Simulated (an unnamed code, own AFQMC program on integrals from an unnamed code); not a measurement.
# CHO+ (singlet): AFQMC on the coupled-cluster ladder, cc-pVQZ

Aim: compute CHO+ (singlet) with auxiliary-field quantum Monte Carlo on the same integrals as coupled cluster, and set the energies side by side.

The runs use the unnamed code, Gaussian basis, and an in-house AFQMC program on its integrals; all values are calculated; cc-pVQZ, frozen cores.

The runs, in order: PBE (unrestricted); r2SCAN (unrestricted); PBE0 (unrestricted); B3LYP (unrestricted); CCSD(T) on RHF; wB97M-V (unrestricted); B2PLYP (unrestricted); CCSD(T) on RHF; CCSD(T) on RHF; Phaseless AFQMC, CISD trial on RHF; UHF.

## (1) The system

The geometry is a PBE0/def2-TZVP stationary point (not a proven minimum) of the parent state, kept for this charge and spin.

3 atoms, charge 1, spin multiplicity 1.

Atoms are counted from 1 here; the program's logs count them from 0.

Bond lengths: O1–C2 1.265 Å, O1–H3 0.984 Å. Angles: C2–O1–H3 114.4°.

## (2) PBE (unrestricted)

The input, in.yaml:

```yaml
crystal:
  periodic: [false, false, false]
  atoms:
    - {symbol: O, position_ang: [0.000000, -0.101264, 0.500232]}
    - {symbol: C, position_ang: [0.000000, 0.073612, -0.752550]}
    - {symbol: H, position_ang: [0.000000, 0.730231, 1.027088]}
basis:
  gaussian: {orbitals: cc-pVQZ}
total_charge: 1
magnetization: {spin_polarized: true, initial_magnetization: 0}
hamiltonian: {xc: {name: PBE}}
output: {orbitals: {seedname: orbitals}}
```

Run with:

```sh
$ dft run in.yaml --threads 1 --pin off --events-out ev --progress --plain --max-ram 8192MiB --backend cpu
```

The program printed:

```text
Functional definition: PBE
  name "PBE"
  cite "Perdew, Burke & Ernzerhof, Phys. Rev. Lett. 77, 3865 (1996) doi:10.1103/PhysRevLett.77.3865"
  parent pbe
  parameter kappa = 0.804
  parameter beta = 0.06672455060314922
  exchange = pbe_x(kappa = kappa, mu = beta*pi^2/3)
  correlation = pbe_c(beta = beta)
427 factors; their error is unknown
mean field evaluation 1: about -3070.4626 eV, gradient 7.2e1 eV
mean field evaluation 2: about -2945.6854 eV, gradient 1.6e2 eV
mean field evaluation 4: about -3085.2861 eV, gradient 8.6e0 eV
mean field evaluation 8: about -3085.6003 eV, gradient 4.3e-2 eV
mean field evaluation 16: about -3085.5936 eV, gradient 8.9e-6 eV
mean field -3085.59358004 eV, -113.3934725761 hartree, gradient 8.9e-6 eV, S^2 0.000000; 0 other end points of the search recorded, 0 dependent functions left out
reference -3085.59359879 eV, -113.3934732651 hartree; 7, 7 occupied and 133, 133 virtual orbitals, 427 factors
Total energy: -3085.59359879 eV, -113.3934732651 hartree
```

Run time: 1.3 s. Hardware: 1 thread of AMD EPYC 7R13 (Zen 3), shared host; peak memory 2.4 GiB.

From the report: ⟨S²⟩ of the determinant 0.000 (pure singlet: 0.00).

## (3) r2SCAN (unrestricted)

Edit in.yaml of step 2 so:

```diff
@@ -10,3 +10,2 @@
 magnetization: {spin_polarized: true, initial_magnetization: 0}
-hamiltonian: {xc: {name: PBE}}
-output: {orbitals: {seedname: orbitals}}
+hamiltonian: {xc: {name: r2SCAN}}
```

The command is unchanged.

The program printed:

```text
Functional definition: r2SCAN
  name "r2SCAN"
  cite "Furness, Kaplan, Ning, Perdew & Sun, J. Phys. Chem. Lett. 11, 8208 (2020) doi:10.1021/acs.jpclett.0c02405"
  cite "Furness, Kaplan, Ning, Perdew & Sun, J. Phys. Chem. Lett. 11, 9248 (2020) doi:10.1021/acs.jpclett.0c03077"
  parent r2scan
  parameter k0 = 0.174
  parameter k1 = 0.065
  parameter a1 = 4.9479
  exchange = r2scan_x(k0 = k0, k1 = k1, a1 = a1)
  correlation = r2scan_c
427 factors; their error is unknown
mean field evaluation 1: about -3074.2071 eV, gradient 6.7e1 eV
mean field evaluation 2: about -2967.9194 eV, gradient 1.5e2 eV
mean field evaluation 4: about -3087.1478 eV, gradient 6.1e0 eV
mean field evaluation 8: about -3087.3026 eV, gradient 1.4e-1 eV
mean field evaluation 16: about -3087.2954 eV, gradient 5.7e-5 eV
mean field -3087.29543062 eV, -113.4560144314 hartree, gradient 5.7e-5 eV, S^2 0.000000; 1 other end points of the search recorded, 0 dependent functions left out
reference -3087.29543670 eV, -113.4560146547 hartree; 7, 7 occupied and 133, 133 virtual orbitals, 427 factors
Total energy: -3087.29543670 eV, -113.4560146547 hartree
```

It took 2.6 s on 1 thread of AMD EPYC 7R13 (Zen 3), shared host; peak memory 2.4 GiB.

From the report: ⟨S²⟩ of the determinant 0.000 (pure singlet: 0.00).

## (4) PBE0 (unrestricted)

Edit in.yaml of step 3 so:

```diff
@@ -10,2 +10,3 @@
 magnetization: {spin_polarized: true, initial_magnetization: 0}
-hamiltonian: {xc: {name: r2SCAN}}
+hamiltonian: {xc: {name: PBE0}}
+output: {orbitals: {seedname: orbitals}}
```

Same command.

The program printed:

```text
Functional definition: PBE0
  name "PBE0"
  cite "Adamo & Barone, J. Chem. Phys. 110, 6158 (1999) doi:10.1063/1.478522"
  cite "Perdew, Burke & Ernzerhof, Phys. Rev. Lett. 77, 3865 (1996) doi:10.1103/PhysRevLett.77.3865"
  parent pbe
  parameter a = 0.25
  parameter kappa = 0.804
  parameter beta = 0.06672455060314922
  exchange = (1 - a)*pbe_x(kappa = kappa, mu = beta*pi^2/3) + a*exact_x
  correlation = pbe_c(beta = beta)
438 factors; their error is unknown
mean field evaluation 1: about -3073.8575 eV, gradient 6.3e1 eV
mean field evaluation 2: about -3005.3655 eV, gradient 1.4e2 eV
mean field evaluation 4: about -3085.4047 eV, gradient 3.7e0 eV
mean field evaluation 8: about -3085.4602 eV, gradient 3.5e-2 eV
mean field evaluation 16: about -3085.4576 eV, gradient 4.5e-5 eV
mean field -3085.45762993 eV, -113.3884765016 hartree, gradient 4.5e-5 eV, S^2 0.000000; 0 other end points of the search recorded, 0 dependent functions left out
reference -3085.45764375 eV, -113.3884770096 hartree; 7, 7 occupied and 133, 133 virtual orbitals, 438 factors
Total energy: -3085.45764375 eV, -113.3884770096 hartree
```

It took 1.4 s on 1 thread of AMD EPYC 7R13 (Zen 3), shared host; peak memory 2.4 GiB.

From the report: ⟨S²⟩ of the determinant 0.000 (pure singlet: 0.00).

## (5) B3LYP (unrestricted)

Edit in.yaml of step 4 so:

```diff
@@ -10,3 +10,2 @@
 magnetization: {spin_polarized: true, initial_magnetization: 0}
-hamiltonian: {xc: {name: PBE0}}
-output: {orbitals: {seedname: orbitals}}
+hamiltonian: {xc: {name: B3LYP}}
```

Same command.

The program printed:

```text
Functional definition: B3LYP
  name "B3LYP"
  cite "Stephens, Devlin, Chabalowski & Frisch, J. Phys. Chem. 98, 11623 (1994) doi:10.1021/j100096a001"
  cite "Becke, Phys. Rev. A 38, 3098 (1988) doi:10.1103/PhysRevA.38.3098"
  cite "Lee, Yang & Parr, Phys. Rev. B 37, 785 (1988) doi:10.1103/PhysRevB.37.785"
  cite "Vosko, Wilk & Nusair, Can. J. Phys. 58, 1200 (1980) doi:10.1139/p80-159"
  parameter a0 = 0.2
  parameter ax = 0.72
  parameter ac = 0.81
  exchange = (1 - a0 - ax)*slater_x + ax*b88_x + a0*exact_x
  correlation = (1 - ac)*vwn_rpa_c + ac*lyp_c
427 factors; their error is unknown
mean field evaluation 1: about -3075.9713 eV, gradient 6.7e1 eV
mean field evaluation 2: about -2990.9315 eV, gradient 1.5e2 eV
mean field evaluation 4: about -3088.9404 eV, gradient 4.7e0 eV
mean field evaluation 8: about -3089.0268 eV, gradient 1.3e-1 eV
mean field -3089.02684082 eV, -113.5196425827 hartree, gradient 2.7e-5 eV, S^2 0.000000; 0 other end points of the search recorded, 0 dependent functions left out
reference -3089.02697490 eV, -113.5196475100 hartree; 7, 7 occupied and 133, 133 virtual orbitals, 427 factors
Total energy: -3089.02697490 eV, -113.5196475100 hartree
```

It took 1.7 s on 1 thread of AMD EPYC 7R13 (Zen 3), shared host; peak memory 2.4 GiB.

From the report: ⟨S²⟩ of the determinant 0.000 (pure singlet: 0.00).

## (6) CCSD(T) on RHF

Edit in.yaml of step 5 so:

```diff
@@ -9,3 +9,3 @@
 total_charge: 1
-magnetization: {spin_polarized: true, initial_magnetization: 0}
-hamiltonian: {xc: {name: B3LYP}}
+magnetization: {spin_polarized: false}
+correlation: {method: ccsd_t, electrons: outside_noble_gas, hamiltonian_folder: ham}
```

Run with:

```sh
$ dft run in.yaml --threads 1 --pin off --events-out ev --progress --plain --max-ram 24576MiB --backend cuda --devices 0, --max-vram 18GiB
```

The program printed (excerpt; [...] marks lines left out):

```text
Functional definition: HF
  name "HF"
  cite "Fock, Z. Phys. 61, 126 (1930) doi:10.1007/BF01340294"
  parent pbe
[...]
849 factors; integrals over basis functions are off by at most 7.0e-4 eV
[...]
mean field -3073.42657591 eV, -112.9463434214 hartree, gradient 1.5e-6 eV, S^2 0.000000; 0 other end points of the search recorded, 0 dependent functions left out
2 core orbitals not correlated: weight in the atoms' cores, before any rotation towards them, 1.000 or more for the frozen orbitals, at most 0.000 for the correlated occupied ones
reference -3073.42657591 eV, -112.9463434214 hartree; 5, 5 occupied and 133, 133 virtual orbitals, 849 factors
second order -10.03674463 eV of doubles, -0.00000000 eV of singles
cycle   1  -9.82497468 eV  change    2.1e-1 eV  update   1.0e-1
[...]
cycle  12  -10.30558851 eV  change    3.6e-6 eV  update   2.6e-6
perturbative correction -0.50143956 eV, -0.0184275638 hartree
Total energy: -3084.23360398 eV, -113.3434943775 hartree
```

Run time: 10 s. Hardware: 1 × NVIDIA H100 80GB HBM3 with 1 thread of AMD EPYC 7R13 (Zen 3), shared host; peak host memory 2.4 GiB.

From the report: correlation -10.8070 eV; T1 0.024; largest double amplitude 0.09.

This run also writes the integrals to the folder ham.

## (7) wB97M-V (unrestricted)

Edit in.yaml of step 6 so:

```diff
@@ -9,3 +9,4 @@
 total_charge: 1
-magnetization: {spin_polarized: false}
-correlation: {method: ccsd_t, electrons: outside_noble_gas, hamiltonian_folder: ham}
+magnetization: {spin_polarized: true, initial_magnetization: 0}
+hamiltonian: {xc: {name: wB97M-V}}
+output: {orbitals: {seedname: orbitals}}
```

Run with:

```sh
$ dft run in.yaml --threads 1 --pin off --events-out ev --progress --plain --max-ram 8192MiB --backend cpu
```

The program printed (excerpt; [...] marks lines left out):

```text
Functional definition: wB97M-V
  name "wB97M-V"
  cite "Mardirossian & Head-Gordon, J. Chem. Phys. 144, 214110 (2016) doi:10.1063/1.4952647"
  cite "Becke, J. Chem. Phys. 107, 8554 (1997) doi:10.1063/1.475007"
  cite "Vydrov & Van Voorhis, J. Chem. Phys. 133, 244103 (2010) doi:10.1063/1.3521275"
  # Of w^i u^j: cxij and so on, Table III.
[...]
  gx(w, u) = 1 - cx + cx01*u + cx10*w
  gss(w, u) = css00 + css04*u^4 + css10*w + css20*w^2 + css43*w^4*u^3
  gos(w, u) = cos00 + cos10*w + (cos20 + cos21*u)*w^2 + (cos60 + cos61*u)*w^6
[...]
      + integral(e_c_pw_mod_opposite_spin*gos(b97_w_opposite, b97_u_opposite)) + vv10(b, c)
427 factors; their error is unknown
101 factors; integrals over basis functions are off by at most 2.1e-5 eV
[...]
mean field -3088.33483993 eV, -113.4942120190 hartree, gradient 1.4e-5 eV, S^2 0.000000; 0 other end points of the search recorded, 0 dependent functions left out
reference -3088.33486402 eV, -113.4942129044 hartree; 7, 7 occupied and 133, 133 virtual orbitals, 427 factors
Total energy: -3088.33486402 eV, -113.4942129044 hartree
```

It took 3.4 s on 1 thread of AMD EPYC 7R13 (Zen 3), shared host; peak memory 2.4 GiB.

From the report: ⟨S²⟩ of the determinant 0.000 (pure singlet: 0.00).

## (8) B2PLYP (unrestricted)

Edit in.yaml of step 7 so:

```diff
@@ -10,3 +10,3 @@
 magnetization: {spin_polarized: true, initial_magnetization: 0}
-hamiltonian: {xc: {name: wB97M-V}}
-output: {orbitals: {seedname: orbitals}}
+hamiltonian: {xc: {name: B2PLYP}}
+correlation: {electrons: outside_noble_gas}
```

The command is unchanged.

The program printed (excerpt; [...] marks lines left out):

```text
Functional definition: B2PLYP
  name "B2PLYP"
  cite "Grimme, J. Chem. Phys. 124, 034108 (2006) doi:10.1063/1.2148954"
  cite "Becke, Phys. Rev. A 38, 3098 (1988) doi:10.1103/PhysRevA.38.3098"
  cite "Lee, Yang & Parr, Phys. Rev. B 37, 785 (1988) doi:10.1103/PhysRevB.37.785"
[...]
849 factors; integrals over basis functions are off by at most 7.0e-4 eV
[...]
mean field -3083.81242259 eV, -113.3280162471 hartree, gradient 1.8e-6 eV, S^2 0.000000; 2 other end points of the search recorded, 0 dependent functions left out
2 core orbitals not correlated: weight in the atoms' cores, before any rotation towards them, 1.000 or more for the frozen orbitals, at most 0.000 for the correlated occupied ones
reference -3083.81250709 eV, -113.3280193525 hartree; 5, 5 occupied and 133, 133 virtual orbitals, 849 factors
second order -12.41015740 eV of doubles, -0.00000000 eV of singles
Total energy: -3087.16324959 eV, -113.4511568681 hartree
```

It took 3.8 s on 1 thread of AMD EPYC 7R13 (Zen 3), shared host; peak memory 2.4 GiB.

From the report: ⟨S²⟩ of the determinant 0.000 (pure singlet: 0.00).

## (9) CCSD(T) on RHF

The input, in.yaml:

```yaml
crystal:
  periodic: [false, false, false]
  atoms:
    - {symbol: O, position_ang: [0.000000, -0.101264, 0.500232]}
    - {symbol: C, position_ang: [0.000000, 0.073612, -0.752550]}
    - {symbol: H, position_ang: [0.000000, 0.730231, 1.027088]}
basis:
  gaussian: {orbitals: def2-TZVPP}
total_charge: 1
magnetization: {spin_polarized: false}
correlation: {method: ccsd_t, electrons: outside_noble_gas}
```

Run with:

```sh
$ dft run in.yaml --threads 1 --pin off --events-out ev --progress --plain --max-ram 24576MiB --backend cuda --devices 0, --max-vram 18GiB
```

The program printed (excerpt; [...] marks lines left out):

```text
Functional definition: HF
  name "HF"
  cite "Fock, Z. Phys. 61, 126 (1930) doi:10.1007/BF01340294"
  parent pbe
[...]
483 factors; integrals over basis functions are off by at most 6.5e-4 eV
[...]
mean field -3073.33516175 eV, -112.9429840131 hartree, gradient 3.2e-6 eV, S^2 0.000000; 0 other end points of the search recorded, 0 dependent functions left out
2 core orbitals not correlated: weight in the atoms' cores, before any rotation towards them, 1.000 or more for the frozen orbitals, at most 0.000 for the correlated occupied ones
reference -3073.33516175 eV, -112.9429840131 hartree; 5, 5 occupied and 69, 69 virtual orbitals, 483 factors
second order -9.31222191 eV of doubles, -0.00000000 eV of singles
cycle   1  -9.21634942 eV  change    9.6e-2 eV  update   1.1e-1
[...]
cycle  12  -9.69501543 eV  change    3.5e-6 eV  update   2.5e-6
perturbative correction -0.45809267 eV, -0.0168345952 hartree
Total energy: -3083.48826986 eV, -113.3161038538 hartree
```

Wall time 4.5 s (1 × NVIDIA H100 80GB HBM3 with 1 thread of AMD EPYC 7R13 (Zen 3), shared host); peak host memory 2.4 GiB.

From the report: correlation -10.1531 eV; T1 0.025; largest double amplitude 0.10.

## (10) CCSD(T) on RHF

Edit in.yaml of step 9 so:

```diff
@@ -7,3 +7,3 @@
 basis:
-  gaussian: {orbitals: def2-TZVPP}
+  gaussian: {orbitals: "def2-QZVPP.json"}
 total_charge: 1
```

The command is unchanged.

The program printed (excerpt; [...] marks lines left out):

```text
Functional definition: HF
  name "HF"
  cite "Fock, Z. Phys. 61, 126 (1930) doi:10.1007/BF01340294"
  parent pbe
[...]
898 factors; integrals over basis functions are off by at most 6.6e-4 eV
[...]
mean field -3073.46505616 eV, -112.9477575446 hartree, gradient 1.9e-6 eV, S^2 0.000000; 0 other end points of the search recorded, 0 dependent functions left out
2 core orbitals not correlated: weight in the atoms' cores, before any rotation towards them, 1.000 or more for the frozen orbitals, at most 0.000 for the correlated occupied ones
reference -3073.46505616 eV, -112.9477575446 hartree; 5, 5 occupied and 137, 137 virtual orbitals, 898 factors
second order -9.99999020 eV of doubles, -0.00000000 eV of singles
cycle   1  -9.79318189 eV  change    2.1e-1 eV  update   1.0e-1
[...]
cycle  12  -10.27363631 eV  change    3.6e-6 eV  update   2.6e-6
perturbative correction -0.50045656 eV, -0.0183914394 hartree
Total energy: -3084.23914904 eV, -113.3436981547 hartree
```

Wall time 4.2 s (1 × NVIDIA H100 80GB HBM3 with 1 thread of AMD EPYC 7R13 (Zen 3), shared host); peak host memory 2.4 GiB.

From the report: correlation -10.7741 eV; T1 0.024; largest double amplitude 0.09.

## (11) Phaseless AFQMC, CISD trial on RHF

It reads the integrals that the CCSD(T) run on this determinant wrote.

Run with:

```sh
$ afqmc ham --method phaseless --trial cisd --walkers 400 --populations 10 --least-time 60 --time-step 0.005 --steps-per-block 50 --equilibration-blocks 28 --max-blocks 4000 --target-error 0.00019 --factor-cut 1e-05 --seed 3201 --release-times 0.24,0.51,0.99,1.62,2.4 --release-step 0.03 --release-every 3 --taylor-order 6
```

The program printed:

```text
orbitals 138  electrons 5 5  factors 849 of 849
reference energy -112.94634342 Eh
CCSD correlation -0.37872359 Eh in 12 cycles, weight of the determinant in the CISD state 0.8827
energy of the start -113.325075 Eh
 block  time / (1/Eh)  mean weight  energy / Eh
     1     0.250  0.9992  -113.326516
     2     0.500  1.0001  -113.332356
     3     0.750  0.9975  -113.337334
     4     1.000  0.9994  -113.337469
     5     1.250  1.0014  -113.338219
     6     1.500  0.9988  -113.338175
     7     1.750  1.0013  -113.338526
     8     2.000  0.9988  -113.340985
     9     2.250  0.9995  -113.345242
    10     2.500  1.0014  -113.345881
    13     3.250  0.9985  -113.350756
    25     6.250  0.9997  -113.341046
    37     9.250  1.0008  -113.344146
    49    12.250  1.0014  -113.342423
    61    15.250  0.9994  -113.349340
    73    18.250  1.0007  -113.345334
    85    21.250  1.0004  -113.345990
    97    24.250  1.0008  -113.343606
   109    27.250  1.0008  -113.341848
   121    30.250  1.0022  -113.343034
   133    33.250  1.0010  -113.342049
   145    36.250  0.9987  -113.341573
   157    39.250  1.0001  -113.338846
   169    42.250  0.9992  -113.347495
   181    45.250  1.0005  -113.342499
   193    48.250  0.9995  -113.348730
   205    51.250  1.0006  -113.345345
   217    54.250  0.9989  -113.338880
   229    57.250  0.9995  -113.345837
   241    60.250  0.9987  -113.337859
   253    63.250  1.0001  -113.348213
   265    66.250  1.0005  -113.349609
   277    69.250  0.9997  -113.348177
   289    72.250  0.9970  -113.340717
   301    75.250  1.0002  -113.341392
   313    78.250  0.9986  -113.342893
   325    81.250  0.9983  -113.351519
   337    84.250  0.9992  -113.344362
   349    87.250  1.0010  -113.347481
   361    90.250  1.0000  -113.337005
   373    93.250  1.0006  -113.346460
   385    96.250  0.9988  -113.346001
   397    99.250  1.0002  -113.343162
   409   102.250  0.9994  -113.348218
   421   105.250  1.0005  -113.349747
   433   108.250  1.0010  -113.339597
   445   111.250  1.0013  -113.337896
   457   114.250  1.0005  -113.343357
   469   117.250  1.0003  -113.343284
   481   120.250  1.0018  -113.352424
   493   123.250  0.9996  -113.348457
   505   126.250  0.9995  -113.344119
error from the spread of 10 populations
released: time / (1/Eh)  energy / Eh  error  mean overlap
  0.24  -113.344554  0.000295  0.9944
  0.51  -113.344790  0.000271  0.9865
  0.99  -113.344452  0.000275  0.9754
  1.62  -113.344675  0.000215  0.9547
  2.40  -113.344852  0.000654  0.9433
energy -113.344314 +/- 0.000182 Eh
```

Energy -3084.2559 ± 0.0050 eV. Caveats: constraint bias not in the error.

## (12) UHF

The input, in.yaml:

```yaml
crystal:
  periodic: [false, false, false]
  atoms:
    - {symbol: O, position_ang: [0.000000, -0.101264, 0.500232]}
    - {symbol: C, position_ang: [0.000000, 0.073612, -0.752550]}
    - {symbol: H, position_ang: [0.000000, 0.730231, 1.027088]}
basis:
  gaussian: {orbitals: cc-pVQZ}
total_charge: 1
magnetization: {spin_polarized: true, initial_magnetization: 0}
hamiltonian: {xc: hf}
output: {orbitals: {seedname: orbitals}}
```

Run with:

```sh
$ dft run in.yaml --threads 1 --pin off --events-out ev --progress --plain --max-ram 24576MiB --backend cuda --devices 0, --max-vram 18GiB
```

The program printed:

```text
Functional definition: HF
  name "HF"
  cite "Fock, Z. Phys. 61, 126 (1930) doi:10.1007/BF01340294"
  parent pbe
  exchange = exact_x
  correlation = 0
527 factors; their error is unknown
mean field evaluation 1: about -3067.4490 eV, gradient 4.3e1 eV
mean field evaluation 2: about -3068.8271 eV, gradient 3.8e1 eV
mean field evaluation 4: about -3073.4083 eV, gradient 7.3e-1 eV
mean field evaluation 8: about -3073.4264 eV, gradient 2.8e-1 eV
mean field evaluation 16: about -3073.4265 eV, gradient 1.2e-5 eV
mean field evaluation 32: about -3073.1706 eV, gradient 2.0e0 eV
mean field evaluation 64: about -3073.4141 eV, gradient 2.3e-1 eV
mean field -3073.42654192 eV, -112.9463421723 hartree, gradient 1.1e-5 eV, S^2 0.000000; 0 other end points of the search recorded, 0 dependent functions left out
reference -3073.42654192 eV, -112.9463421723 hartree; 7, 7 occupied and 133, 133 virtual orbitals, 527 factors
Total energy: -3073.42654192 eV, -112.9463421723 hartree
```

Run time: 3 s. Hardware: 1 × NVIDIA H100 80GB HBM3 with 1 thread of AMD EPYC 7R13 (Zen 3), shared host; peak host memory 2.4 GiB.

From the report: ⟨S²⟩ of the determinant 0.000 (pure singlet: 0.00).

## (13) All levels side by side

On the RHF determinant, counted from CCSD(T) (a yardstick, not exact):

| level | energy (eV) | from CCSD(T) (kJ/mol) | statistical error (kJ/mol) |
| --- | --- | --- | --- |
| HF | -3073.4266 | +1042.7 |  |
| MP2 | -3083.4633 | +74.3 |  |
| CCSD | -3083.7322 | +48.4 |  |
| CCSD(T) | -3084.2336 | 0.0 |  |
| Phaseless AFQMC, CISD trial, step 0.005, 400 walkers | -3084.2559 | -2.2 | 0.5 |

The functionals' totals stand on their own zeros and serve differences with other points: PBE -3085.594 eV; r2SCAN -3087.295 eV; PBE0 -3085.458 eV; B3LYP -3089.027 eV; wB97M-V -3088.335 eV; B2PLYP -3087.163 eV.

## (14) What came out

| quantity | value |
| --- | --- |
| Phaseless AFQMC, CISD trial on RHF from CCSD(T) | -2.2 ± 0.5 kJ/mol |

**Reading.** On RHF the phaseless walk with the CISD trial lies -2.2 kJ/mol from CCSD(T), 5 times its error bar. Error bars are statistical and leave out the constraint, the time step and what remains of the start.
